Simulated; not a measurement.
With r²SCAN (plane waves, PAW), HfS2 in the CdI2 type structure (P-3m1) relaxes to a = 3.648 Å, c = 6.130 Å. Hf has 6 nearest neighbours from 2.55 Å (octahedral); S has 3 nearest neighbours from 2.55 Å (trigonal pyramidal). Against the elements it lies at -1.81 eV/atom, with no fitted shifts.

The Kohn–Sham gap is 1.55 eV (indirect). The valence maximum lies on the K–Γ line, 78 % of the way from K and the conduction minimum at L (3 equivalent valleys).

Measured, for comparison: gap (eV) 1.80 [fundamental, indirect; temperature not stated; as given in Miłosz Rybak, Tomasz Woźniak, Magdalena Birowska et al., Nanomaterials (2022), arXiv:2210.12074] against 1.55 (no spin–orbit coupling); a (Å) 3.635 [temperature not stated; as given in Torbjörn Björkman, The Journal of Chemical Physics (2014), arXiv:1406.2436] against 3.648; c (Å) 5.830 [temperature not stated; as given in Torbjörn Björkman, The Journal of Chemical Physics (2014), arXiv:1406.2436] against 6.130. The calculation is for a static lattice.

The r²SCAN relaxation kept the symmetry of its start. No spin polarisation was allowed. A crystal of weakly bound layers computed without a dispersion correction: the cell and the soft elastic constants depend strongly on that. The references are the lowest solids computed at this level, not always the standard phases. Spin–orbit coupling is left out wherever it is not named.

Potentials: the later of the program's two PAW sets.
